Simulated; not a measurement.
Si2W (MoSi2 or CaC2 type, I4/mmm), the unnamed program at the r²SCAN level (PAW), all energies at zero smearing, with the estimated change up to a 700 eV cutoff added, with one set of potentials and settings (totals compare only within such a set). Cell of 3 atoms (1 W, 2 Si): -11676.374 eV.

```csv
element,reference phase,E (eV/atom)
W,"Im-3m, 1 atoms in the cell",-10397.2967
Si,"Fd-3m, 2 atoms in the cell",-639.0667
```

Formation energy per atom, worked out: (-11676.374 − 1×(-10397.2967) − 2×(-639.0667))/3 = -0.314 eV/atom (-30 kJ per mol of atoms), at 0 K, without zero-point energy or fitted corrections.

Measured, for comparison: ΔH_f (eV/atom) -0.28 [room temperature; 298 K; as given in Amanda Wang, Ryan Kingsbury, Matthew McDermott et al., Scientific Reports (2021), doi:10.1038/s41598-021-94550-5] against -0.31. The calculation is for a static lattice.

The r²SCAN relaxation kept the symmetry of its start; of distortions, only those at the zone centre were tested. The run is not spin-polarised. The references are the lowest solids computed at this level, not always the standard phases. Spin–orbit coupling is left out wherever it is not named.

Potentials: the later of the program's two PAW sets.
